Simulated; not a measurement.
# MgF (doublet): wave-function methods side by side at distance F1–Mg2 = 6.092 Å, 6-31G, part 2 of 2

Gaussian basis; 6-31G, core rule «outside noble gas», up to 6 orbitals frozen. The steps go on from the part before.

## 10. CCSDTQ on ROHF

in.yaml

```yaml
crystal:
  periodic: [false, false, false]
  atoms:
    - {symbol: F, position_ang: [0.000000, 0.000000, 0.000000]}
    - {symbol: Mg, position_ang: [0.000000, 0.000000, 6.092000]}
basis:
  gaussian: {orbitals: 6-31G}
magnetization: {spin_polarized: false, initial_magnetization: 1}
correlation: {method: ccsdtq, electrons: outside_noble_gas}
```

Command:

```
$ dft run in.yaml --threads 1 --pin off --events-out ev --progress --plain --max-ram 2393MiB
```

The program printed, cut to the lines that bear on the results:

```text
Functional definition: HF
  name "HF"
  cite "Fock, Z. Phys. 61, 126 (1930) doi:10.1007/BF01340294"
  parent pbe
[...]
351 factors; integrals over basis functions are off by at most 8.0e-8 eV
[...]
mean field -8134.99294411 eV, -298.9554765998 hartree, gradient 3.2e-11 eV, S^2 0.750000; 8 other end points of the search recorded, 0 dependent functions left out
[...]
determinant -8134.99294411 eV, -298.9554765998 hartree, with singles and doubles -8138.20872447 eV, -299.0736543482 hartree
determinant -8134.99219114 eV, -298.9554489287 hartree, with singles and doubles -8138.20774562 eV, -299.0736183761 hartree
determinant -8134.99294411 eV, -298.9554765998 hartree, with singles and doubles -8138.20877533 eV, -299.0736562172 hartree
determinant -8134.99219114 eV, -298.9554489287 hartree, with singles and doubles -8138.20781093 eV, -299.0736207763 hartree
6 core orbitals not correlated: weight in the atoms' cores, before any rotation towards them, 1.000 or more for the frozen orbitals, at most 0.000 for the correlated occupied ones
reference -8134.99294411 eV, -298.9554765998 hartree; 5, 4 occupied and 11, 12 virtual orbitals, 351 factors
second order -2.65222909 eV of doubles, -0.00963811 eV of singles
cycle   1  -2.99674332 eV  change   -3.3e-1 eV  update   7.5e-2
[...]
cycle  12  -3.23154700 eV  change   1.1e-11 eV  update   8.3e-7
Total energy: -8138.22449111 eV, -299.0742337614 hartree
```

Run time: 47 s. Hardware: 1 thread of INTEL XEON PLATINUM 8581C at 2.30GHz, shared host; peak memory 0.31 GiB.

From the report: correlation -3.2315 eV; T1 0.007; largest double amplitude 0.12.

## 11. CCSDTQ on UHF

Edit in.yaml of step 10 so:

```diff
@@ -7,3 +7,3 @@
   gaussian: {orbitals: 6-31G}
-magnetization: {spin_polarized: false, initial_magnetization: 1}
+magnetization: {spin_polarized: true, initial_magnetization: 1}
 correlation: {method: ccsdtq, electrons: outside_noble_gas}
```

Launched as before.

The program printed, cut to the lines that bear on the results:

```text
Functional definition: HF
  name "HF"
  cite "Fock, Z. Phys. 61, 126 (1930) doi:10.1007/BF01340294"
  parent pbe
[...]
351 factors; integrals over basis functions are off by at most 8.0e-8 eV
[...]
mean field -8135.01041877 eV, -298.9561187816 hartree, gradient 9.4e-7 eV, S^2 0.750909; 31 other end points of the search recorded, 0 dependent functions left out
determinant -8135.01041877 eV, -298.9561187816 hartree, with singles and doubles -8138.20905435 eV, -299.0736664713 hartree
determinant -8135.00964283 eV, -298.9560902665 hartree, with singles and doubles -8138.20807202 eV, -299.0736303713 hartree
determinant -8133.16678530 eV, -298.8883665012 hartree, with singles and doubles -8135.50549356 eV, -298.9743124445 hartree
determinant -8133.16468336 eV, -298.8882892566 hartree, with singles and doubles -8135.50175379 eV, -298.9741750108 hartree
[...]
determinant -8131.83203499 eV, -298.8393153322 hartree, with singles and doubles -8135.30856372 eV, -298.9670754066 hartree
determinant -8131.83179348 eV, -298.8393064568 hartree, with singles and doubles -8135.30391163 eV, -298.9669044453 hartree
determinant -8135.01041877 eV, -298.9561187816 hartree, with singles and doubles -8138.20912163 eV, -299.0736689438 hartree
determinant -8135.00964283 eV, -298.9560902665 hartree, with singles and doubles -8138.20815734 eV, -299.0736335065 hartree
6 core orbitals not correlated: weight in the atoms' cores, before any rotation towards them, 1.000 or more for the frozen orbitals, at most 0.000 for the correlated occupied ones
reference -8135.01041877 eV, -298.9561187816 hartree; 5, 4 occupied and 11, 12 virtual orbitals, 351 factors
second order -2.65050720 eV of doubles, -0.00000000 eV of singles
cycle   1  -2.98075204 eV  change   -3.3e-1 eV  update   7.5e-2
[...]
cycle  37  -3.21436633 eV  change   -1.6e-9 eV  update   5.3e-7
Total energy: -8138.22478510 eV, -299.0742445655 hartree
```

Wall time 30 s (1 thread of INTEL XEON PLATINUM 8581C at 2.30GHz, shared host); peak memory 0.3 GiB.

From the report: ⟨S²⟩ of the determinant 0.751 (pure doublet: 0.75); correlation -3.2144 eV; T1 0.006; largest double amplitude 0.12.

## 12. CASSCF and MRCISD+Q, 3 electrons in 3 orbitals

in.yaml

```yaml
crystal:
  periodic: [false, false, false]
  atoms:
    - {symbol: F, position_ang: [0.000000, 0.000000, 0.000000]}
    - {symbol: Mg, position_ang: [0.000000, 0.000000, 6.092000]}
basis:
  gaussian: {orbitals: 6-31G}
magnetization: {spin_polarized: false, initial_magnetization: 1}
correlation: {method: fic_mrcisd_q, electrons: outside_noble_gas, active_space: {window: {electrons: 3, orbitals: 3}}}
```

The command is unchanged.

The program printed, cut to the lines that bear on the results:

```text
Functional definition: HF
  name "HF"
  cite "Fock, Z. Phys. 61, 126 (1930) doi:10.1007/BF01340294"
  parent pbe
[...]
207 factors; integrals over basis functions are off by at most 1.3e-4 eV
[...]
mean field -8134.99294219 eV, -298.9554765291 hartree, gradient 5.5e-6 eV, S^2 0.750000; 7 other end points of the search recorded, 0 dependent functions left out
reference -8134.99294219 eV, -298.9554765291 hartree; 11, 10 occupied and 11, 12 virtual orbitals, 207 factors
state -8135.32316347 eV, -298.9676119374 hartree
contracted CI cycle   1: correlation 0.00000000 eV, 0.0000000000 hartree, residual 1.68e1 eV
contracted CI cycle   2: correlation -2.58078445 eV, -0.0948420794 hartree, residual 2.34e0 eV
contracted CI cycle   3: correlation -2.71594638 eV, -0.0998091887 hartree, residual 8.01e-1 eV
contracted CI cycle   4: correlation -2.73051018 eV, -0.1003443982 hartree, residual 2.56e-1 eV
contracted CI cycle   5: correlation -2.73170677 eV, -0.1003883722 hartree, residual 5.08e-2 eV
contracted CI cycle   6: correlation -2.73175048 eV, -0.1003899784 hartree, residual 1.60e-2 eV
contracted CI cycle   7: correlation -2.73175536 eV, -0.1003901579 hartree, residual 4.98e-3 eV
contracted CI cycle   8: correlation -2.73175575 eV, -0.1003901722 hartree, residual 1.31e-3 eV
state -8135.32316347 eV, -298.9676119374 hartree; corrected -8138.20374663 eV, -299.0734714162 hartree
Total energy: -8138.20374663 eV, -299.0734714162 hartree
```

Wall time 0.96 s (1 thread of INTEL XEON PLATINUM 8581C at 2.30GHz, shared host).

From the report: 4 determinants; active occupations 1.93, 1.00, 0.07.

## 13. CASSCF and NEVPT2, 3 electrons in 3 orbitals

Edit in.yaml of step 12 so:

```diff
@@ -8,2 +8,2 @@
 magnetization: {spin_polarized: false, initial_magnetization: 1}
-correlation: {method: fic_mrcisd_q, electrons: outside_noble_gas, active_space: {window: {electrons: 3, orbitals: 3}}}
+correlation: {method: sc_nevpt2, electrons: outside_noble_gas, active_space: {window: {electrons: 3, orbitals: 3}}}
```

Launched as before.

The program printed, cut to the lines that bear on the results:

```text
Functional definition: HF
  name "HF"
  cite "Fock, Z. Phys. 61, 126 (1930) doi:10.1007/BF01340294"
  parent pbe
[...]
207 factors; integrals over basis functions are off by at most 1.3e-4 eV
[...]
mean field -8134.99294219 eV, -298.9554765291 hartree, gradient 5.5e-6 eV, S^2 0.750000; 7 other end points of the search recorded, 0 dependent functions left out
reference -8134.99294219 eV, -298.9554765291 hartree; 11, 10 occupied and 11, 12 virtual orbitals, 207 factors
state -8135.32316347 eV, -298.9676119374 hartree
state -8135.32316347 eV, -298.9676119374 hartree; corrected -8137.69945431 eV, -299.0549390150 hartree
Total energy: -8137.69945431 eV, -299.0549390150 hartree
```

Run time: 0.75 s. Hardware: 1 thread of INTEL XEON PLATINUM 8581C at 2.30GHz, shared host.

From the report: 4 determinants; active occupations 1.93, 1.00, 0.07.

## 14. CASSCF and MRCISD+Q, 9 electrons in 8 orbitals

in.yaml

```yaml
crystal:
  periodic: [false, false, false]
  atoms:
    - {symbol: F, position_ang: [0.000000, 0.000000, 0.000000]}
    - {symbol: Mg, position_ang: [0.000000, 0.000000, 6.092000]}
basis:
  gaussian: {orbitals: 6-31G}
magnetization: {spin_polarized: false, initial_magnetization: 1}
correlation: {method: fic_mrcisd_q, electrons: outside_noble_gas, active_space: {window: {electrons: 9, orbitals: 8}, shells: [{species: F, l: s, shell: 2}, {species: F, l: p, shell: 2}, {species: Mg, l: s, shell: 3}, {species: Mg, l: p, shell: 3}]}}
```

The command is unchanged.

The program printed, cut to the lines that bear on the results:

```text
Functional definition: HF
  name "HF"
  cite "Fock, Z. Phys. 61, 126 (1930) doi:10.1007/BF01340294"
  parent pbe
[...]
351 factors; integrals over basis functions are off by at most 8.0e-8 eV
[...]
mean field -8134.99294411 eV, -298.9554765998 hartree, gradient 5.5e-6 eV, S^2 0.750000; 7 other end points of the search recorded, 0 dependent functions left out
reference -8134.99294411 eV, -298.9554765998 hartree; 11, 10 occupied and 11, 12 virtual orbitals, 351 factors
state -8135.84760575 eV, -298.9868848359 hartree
contracted CI cycle   1: correlation 0.00000000 eV, 0.0000000000 hartree, residual 1.67e1 eV
contracted CI cycle   2: correlation -2.26893480 eV, -0.0833818160 hartree, residual 1.93e0 eV
contracted CI cycle   3: correlation -2.30977867 eV, -0.0848828005 hartree, residual 4.41e-1 eV
contracted CI cycle   4: correlation -2.31240811 eV, -0.0849794308 hartree, residual 7.53e-2 eV
contracted CI cycle   5: correlation -2.31247079 eV, -0.0849817341 hartree, residual 7.27e-3 eV
contracted CI cycle   6: correlation -2.31247150 eV, -0.0849817602 hartree, residual 1.76e-3 eV
contracted CI cycle   7: correlation -2.31247156 eV, -0.0849817623 hartree, residual 4.54e-4 eV
state -8135.84760575 eV, -298.9868848359 hartree; corrected -8138.20896896 eV, -299.0736633332 hartree
Total energy: -8138.20896896 eV, -299.0736633332 hartree
Checks for a lower state left out: starts, orbital_swaps
```

Wall time 2.1 s (1 thread of INTEL XEON PLATINUM 8581C at 2.30GHz, shared host).

From the report: 980 determinants; active occupations 2.00, 2.00, 2.00, 1.85, 1.00, 0.05, 0.05, 0.05.

## 15. CASSCF and NEVPT2, 9 electrons in 8 orbitals

in.yaml

```yaml
crystal:
  periodic: [false, false, false]
  atoms:
    - {symbol: F, position_ang: [0.000000, 0.000000, 0.000000]}
    - {symbol: Mg, position_ang: [0.000000, 0.000000, 6.092000]}
basis:
  gaussian: {orbitals: 6-31G}
magnetization: {spin_polarized: false, initial_magnetization: 1}
correlation: {method: sc_nevpt2, electrons: outside_noble_gas, active_space: {window: {electrons: 9, orbitals: 8}, shells: [{species: F, l: s, shell: 2}, {species: F, l: p, shell: 2}, {species: Mg, l: s, shell: 3}, {species: Mg, l: p, shell: 3}]}}
```

The command is unchanged.

The program printed, cut to the lines that bear on the results:

```text
Functional definition: HF
  name "HF"
  cite "Fock, Z. Phys. 61, 126 (1930) doi:10.1007/BF01340294"
  parent pbe
[...]
351 factors; integrals over basis functions are off by at most 8.0e-8 eV
[...]
mean field -8134.99294411 eV, -298.9554765998 hartree, gradient 5.5e-6 eV, S^2 0.750000; 7 other end points of the search recorded, 0 dependent functions left out
reference -8134.99294411 eV, -298.9554765998 hartree; 11, 10 occupied and 11, 12 virtual orbitals, 351 factors
state -8135.84760575 eV, -298.9868848359 hartree
state -8135.84760575 eV, -298.9868848359 hartree; corrected -8137.68144629 eV, -299.0542772326 hartree
Total energy: -8137.68144629 eV, -299.0542772326 hartree
Checks for a lower state left out: starts, orbital_swaps
```

Run time: 1.5 s. Hardware: 1 thread of INTEL XEON PLATINUM 8581C at 2.30GHz, shared host.

From the report: 980 determinants; active occupations 2.00, 2.00, 2.00, 1.85, 1.00, 0.05, 0.05, 0.05.

## 16. Full CI

in.yaml

```yaml
crystal:
  periodic: [false, false, false]
  atoms:
    - {symbol: F, position_ang: [0.000000, 0.000000, 0.000000]}
    - {symbol: Mg, position_ang: [0.000000, 0.000000, 6.092000]}
basis:
  gaussian: {orbitals: 6-31G}
magnetization: {spin_polarized: false, initial_magnetization: 1}
correlation: {method: fci, electrons: outside_noble_gas}
```

The command is unchanged.

The program printed, cut to the lines that bear on the results:

```text
Functional definition: HF
  name "HF"
  cite "Fock, Z. Phys. 61, 126 (1930) doi:10.1007/BF01340294"
  parent pbe
[...]
351 factors; integrals over basis functions are off by at most 8.0e-8 eV
[...]
mean field -8134.99294411 eV, -298.9554765998 hartree, gradient 3.2e-11 eV, S^2 0.750000; 7 other end points of the search recorded, 0 dependent functions left out
[...]
determinant -8134.99294411 eV, -298.9554765998 hartree, with singles and doubles -8138.20869499 eV, -299.0736532648 hartree
determinant -8134.99219114 eV, -298.9554489287 hartree, with singles and doubles -8138.20771626 eV, -299.0736172973 hartree
determinant -8134.99294411 eV, -298.9554765998 hartree, with singles and doubles -8138.20874578 eV, -299.0736551314 hartree
determinant -8134.99219114 eV, -298.9554489287 hartree, with singles and doubles -8138.20778134 eV, -299.0736196889 hartree
6 core orbitals not correlated: weight in the atoms' cores, before any rotation towards them, 1.000 or more for the frozen orbitals, at most 0.000 for the correlated occupied ones
reference -8134.99294411 eV, -298.9554765998 hartree; 5, 4 occupied and 11, 12 virtual orbitals, 351 factors
state -8138.22460491 eV, -299.0742379439 hartree
Total energy: -8138.22460491 eV, -299.0742379439 hartree
```

Wall time 33 s (1 thread of INTEL XEON PLATINUM 8581C at 2.30GHz, shared host); peak memory 0.34 GiB.

From the report: 1,987,440 determinants, symmetry B2.

## 17. Natural occupations

Natural occupations of the FCI state about the gap (report; correlated orbitals 1 to 10): 1.992, 1.986, 1.986, 1.850, 0.995, 0.049, 0.049, 0.049, 0.013, 0.013. The count of effectively unpaired electrons, Σ n²(2 − n)², is 1.11; a single determinant of this spin has 1.

## 18. All levels against the top one

The yardstick is full CI for this spin, exact in this basis with these frozen cores. Rows without a time are mean-field rows or come out of runs for another level: lower rungs of the coupled-cluster runs, CASSCF and MRCISD of the multireference runs, or the Hartree-Fock search. The times of RCCSD(T), UCCSD(T) include forces.

Differences are taken before rounding.

| method | energy from the lowest ROHF (kJ/mol) | from FCI (kJ/mol) | time |
| --- | --- | --- | --- |
| ROHF | 0.0 | +311.8 |  |
| UHF | -1.7 | +310.1 |  |
| RMP2 | -256.8 | +55.0 |  |
| UMP2 | -257.4 | +54.4 |  |
| CISD | -290.7 | +21.1 | 0.54 s |
| RCCSD | -310.3 | +1.5 |  |
| UCCSD | -310.3 | +1.5 |  |
| RCCSD(T) | -311.5 | +0.3 | 1.8 s |
| UCCSD(T) | -311.5 | +0.3 | 1.6 s |
| BCCD(T) | -311.5 | +0.3 | 0.9 s |
| RCCSDT | -311.6 | +0.2 |  |
| UCCSDT | -311.7 | +0.2 |  |
| CISDTQ | -311.2 | +0.6 | 4 s |
| RCCSDT(Q) | -311.8 | 0.0 | 3.1 s |
| UCCSDT(Q) | -311.8 | 0.0 | 3.4 s |
| RCCSDTQ | -311.8 | 0.0 | 47 s |
| UCCSDTQ | -311.8 | 0.0 | 30 s |
| CASSCF pair | -31.9 | +279.9 |  |
| NEVPT2 pair | -261.1 | +50.7 | 0.75 s |
| MRCISD pair | -295.4 | +16.4 |  |
| MRCISD+Q pair | -309.8 | +2.0 | 0.96 s |
| CASSCF valence | -82.5 | +229.3 |  |
| NEVPT2 valence | -259.4 | +52.4 | 1.5 s |
| MRCISD valence | -305.6 | +6.2 |  |
| MRCISD+Q valence | -310.3 | +1.5 | 2.1 s |
| FCI | -311.8 | 0 | 33 s |

Among the levels timed on like hardware and quicker than the yardstick, those that no quicker one beats, quickest first: CISD (0.54 s, +21.1 kJ/mol); BCCD(T) (0.9 s, +0.3 kJ/mol); UCCSD(T) (1.6 s, +0.3 kJ/mol); RCCSDT(Q) (3.1 s, 0.0 kJ/mol).

## 19. What came out

What follows sums up all 2 parts.

```
                         quantity                                                                                                                                       value
          FCI from the ROHF energy                                                                                                                                  -3.2317 eV
                    RMP2 from FCI                                                                                                                                +55.0 kJ/mol
                    UMP2 from FCI                                                                                                                                +54.4 kJ/mol
                   RCCSD from FCI                                                                                                                                 +1.5 kJ/mol
                RCCSD(T) from FCI                                                                                                                                 +0.3 kJ/mol
                UCCSD(T) from FCI                                                                                                                                 +0.3 kJ/mol
               RCCSDT(Q) from FCI                                                                                                                                  0.0 kJ/mol
               UCCSDT(Q) from FCI                                                                                                                                  0.0 kJ/mol
             NEVPT2 pair from FCI                                                                                                                                +50.7 kJ/mol
           MRCISD+Q pair from FCI                                                                                                                                 +2.0 kJ/mol
          NEVPT2 valence from FCI                                                                                                                                +52.4 kJ/mol
levels within 1 kcal/mol (43 meV)  RCCSD, UCCSD, RCCSD(T), UCCSD(T), BCCD(T), RCCSDT, UCCSDT, CISDTQ, RCCSDT(Q), UCCSDT(Q), RCCSDTQ, UCCSDTQ, MRCISD+Q pair, MRCISD+Q valence
                    T1 diagnostic                                                                                                                                       0.008
   effectively unpaired electrons                                                                                                                                        1.11
```

**Reading.** RCCSD(T) misses by +0.3 kJ/mol, 0.1 % of the correlation energy. One determinant dominates. Of the multireference levels listed MRCISD+Q valence comes nearest in total energy (+1.5 kJ/mol), which doesn't show that its space is the better one. These misses are within one basis, not against nature; the frozen cores of restricted and unrestricted runs differ, which can shift their rows.

Levels on UHF freeze UHF's core orbitals, full CI those of ROHF, so the U rows can settle a little off it for that reason alone.

With open shells the CI space here admits some higher excitations, so it is larger than plain CISD.

RCCSDT(Q) reaches 0.0 kJ/mol from the reference in 3.1 s, where FCI took 33 s; the quickest level in the cost chart, CISD, takes 0.54 s and misses by 21.1 kJ/mol.

Hardware for the timed runs behind this: one thread of Intel Xeon Platinum 8581C. The machines were shared with other jobs. The program was a development build.
